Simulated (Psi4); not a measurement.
# N2O (nitrous oxide) at M06-L/cc-pVTZ

What is the vertical ionisation energy of N2O (nitrous oxide) at M06-L/cc-pVTZ? 

The results are computed with Psi4 1.11.

8 further runs of the same task are left out: 6 that didn't finish, 2 set aside as unsound or not needed.

**Experimental background.**

From NIST CCCBDB, for the gas: dipole moment 0.17 D.

The results are compared with them further down.

## Step 1: Starting point

N2O has 3 atoms, charge 0, and is taken as a singlet. SMILES: `N#[N+][O-]`. The coordinates come from a PBE0-D4/def2-TZVP relaxation.

Bond lengths: N1–N2 1.118 Å, N2–O3 1.174 Å. Angles: N1–N2–O3 180.0°.

## Step 2: Energy and forces at M06-L/cc-pVTZ

The input, job.py:

```python
import psi4

psi4.set_memory(1600000000)
psi4.set_num_threads(1)
psi4.set_output_file('psi4.out', False)

molecule = psi4.geometry("""
N     -0.511700     1.001300    -0.167900
N     -0.008400     0.016500    -0.002800
O      0.520100    -1.017800     0.170700
symmetry c1
no_reorient
no_com
""")

psi4.set_options({
    'basis': 'cc-pVTZ',
    'puream': True,
    'e_convergence': 1e-09,
    'd_convergence': 1e-08,
    'scf_type': 'pk',
    'dft_radial_points': 99,
    'dft_spherical_points': 590,
})

result = psi4.gradient("m06-l", molecule=molecule)
print('gradient / Eh bohr^-1')
print(result.np.round(6))
```

Run with:

```
$ python job.py
```

psi4.out (excerpt; [...] marks lines left out):

```text
[...]
  Running in c1 symmetry.
[...]
  Nuclear repulsion =   61.347861729966482
[...]
  Multiplicity = 1
[...]
  Nalpha       = 11
  Nbeta        = 11
[...]
    Number of basis functions: 90
[...]
   @RKS iter   1:  -184.62958434228366   -1.30564e-01   5.66682e-03 DIIS/ADIIS
[...]
   @RKS iter  11:  -184.71978373852224   -4.60432e-12   3.51440e-09 DIIS
[...]
    Orbital Energies [Eh]
    ---------------------
    Doubly Occupied:
       1A    -19.068369     2A    -14.391588     3A    -14.257610
       4A     -1.215693     5A     -1.045506     6A     -0.573630
       7A     -0.527713     8A     -0.527713     9A     -0.436617
      10A     -0.311718    11A     -0.311718
[...]
  @RKS Final Energy:  -184.71978373852224
   => Energetics <=
    Nuclear Repulsion Energy =             61.3478617299664819
    One-Electron Energy =                -372.3153458159144407
    Two-Electron Energy =                 148.5724685937882441
    DFT Exchange-Correlation Energy =     -22.3247682463625274
    Empirical Dispersion Energy =           0.0000000000000000
    VV10 Nonlocal Energy =                  0.0000000000000000
    Total Energy =                       -184.7197837385222385
[...]
 Multipole Moments:
 ------------------------------------------------------------------------------------
     Multipole            Electronic (a.u.)      Nuclear  (a.u.)        Total (a.u.)
 ------------------------------------------------------------------------------------
 L = 1.  Multiply by 2.5417464519 to convert [e a0] to [Debye]
 Dipole X            :         -0.9609226            0.9828466            0.0219240
 Dipole Y            :          1.8805061           -1.9233633           -0.0428571
 Dipole Z            :         -0.3154132            0.3225762            0.0071631
 Magnitude           :                                                    0.0486694
[...]
  -Total Gradient:
     Atom            X                  Y                   Z
    ------   -----------------  -----------------  -----------------
       1        0.011413991081    -0.022347429065     0.003753832803
       2       -0.009242231428     0.018110287342    -0.003050001626
       3       -0.002177095460     0.004247528523    -0.000705544073
[...]
```

Standard output:

```text
gradient / Eh bohr^-1
[[ 0.011414 -0.022347  0.003754]
 [-0.009242  0.01811  -0.00305 ]
 [-0.002177  0.004248 -0.000706]]
```

Run time: 26 s. Hardware: 1 thread of AMD EPYC 7R43 (Zen 3), shared host; peak memory 0.84 GiB.

## Step 3: The doublet cation

The input, calc.dat:

```
memory 1600 MB

molecule {
  1 2
  N     -0.511700     1.001300    -0.167900
  N     -0.008400     0.016500    -0.002800
  O      0.520100    -1.017800     0.170700
  symmetry c1
}

set {
  basis cc-pVTZ
  reference uks
  puream true
  e_convergence 1e-09
  d_convergence 1e-08
  scf_type pk
  dft_radial_points 99
  dft_spherical_points 590
  maxiter 100
}

result, w = gradient("m06-l", return_wfn=True)
oeprop(w, "DIPOLE", "MAYER_INDICES", "MULLIKEN_CHARGES", title="M06-L")
```

Run with:

```
$ psi4 -n 1 calc.dat calc.out
```

calc.out (excerpt; [...] marks lines left out):

```text
[...]
  Running in c1 symmetry.
[...]
  Nuclear repulsion =   61.347861729966489
[...]
  Multiplicity = 2
[...]
  Nalpha       = 11
  Nbeta        = 10
[...]
    Number of basis functions: 90
[...]
   @UKS iter   1:  -184.19969960104714    2.99320e-01   3.96540e-03 DIIS/ADIIS
[...]
   @UKS iter  12:  -184.25157514230693   -2.58353e-11   9.97022e-09 DIIS
[...]
   @S^2 Observed:                7.659631517E-01
[...]
  @UKS Final Energy:  -184.25157514230693
   => Energetics <=
    Nuclear Repulsion Energy =             61.3478617299664890
    One-Electron Energy =                -364.0486052895381590
    Two-Electron Energy =                 140.3947613412719306
    DFT Exchange-Correlation Energy =     -21.9455929240072152
    Empirical Dispersion Energy =           0.0000000000000000
    VV10 Nonlocal Energy =                  0.0000000000000000
    Total Energy =                       -184.2515751423069332
[...]
  -Total Gradient:
     Atom            X                  Y                   Z
    ------   -----------------  -----------------  -----------------
       1       -0.000003270010    -0.000003995639    -0.059860651115
       2        0.000005812807     0.000007099895     0.052257288018
       3       -0.000002576024    -0.000003145003     0.007604108570
[...]
 Multipole Moments:
 ------------------------------------------------------------------------------------
     Multipole            Electronic (a.u.)      Nuclear  (a.u.)        Total (a.u.)
 ------------------------------------------------------------------------------------
 L = 1.  Multiply by 2.5417464519 to convert [e a0] to [Debye]
 Dipole X            :          0.0000247           -0.0000005            0.0000242
 Dipole Y            :          0.0000304           -0.0000006            0.0000298
 Dipole Z            :          0.0172376           -0.0089621            0.0082755
 Magnitude           :                                                    0.0082756
[...]
  Mulliken Charges: (a.u.)
   Center  Symbol    Alpha    Beta     Spin     Total
       1     N     3.61579  3.20180  0.41399  0.18241
       2     N     3.11148  3.21107 -0.09960  0.67745
       3     O     4.27273  3.58713  0.68560  0.14014
   Total alpha = 11.00000, Total beta = 10.00000, Total charge =  1.00000
  Mayer Bond Indices:
  Total Bond Index:
  Irrep: 1 Size: 3 x 3
[...]
```

Run time: 38 s. Hardware: 1 thread of AMD EPYC 7R43 (Zen 3), shared host; peak memory 0.83 GiB.

## Step 4: What came out

Level: M06-L/cc-pVTZ.

| quantity | value |
| --- | --- |
| singlet N2O: total energy | -184.71978 Eh |
| singlet N2O: dipole moment | 0.12 D |
| singlet N2O: HOMO energy | -8.48 eV |
| singlet N2O: LUMO energy | -0.84 eV |
| singlet N2O: HOMO–LUMO gap | 7.64 eV |
| singlet N2O: largest force on an atom | 1.305 eV/Å |
| doublet cation: total energy | -184.25158 Eh |
| doublet cation: HOMO energy (highest over α and β) | -18.04 eV |
| doublet cation: LUMO energy (lowest over α and β) | -16.96 eV |
| doublet cation: ⟨S²⟩ | 0.766 |
| doublet cation: largest force on an atom | 3.078 eV/Å |
| vertical ionisation energy (to the doublet cation) | 12.741 eV |

Removing an electron at fixed nuclei costs 12.74 eV (1229 kJ/mol). The largest force (singlet N2O) is 1.30 eV/Å: the shape isn't a stationary point for this species at this level. The negative HOMO energy of the first species, 8.48 eV, lies 4.26 eV below that difference. At M06-L/cc-pVTZ: Experiment gives 0.17 D for the dipole moment (NIST CCCBDB), so the computed value is 0.05 D (27 %) too low. Mulliken charges (doublet cation) run from +0.14 on O3 to +0.68 on N2.
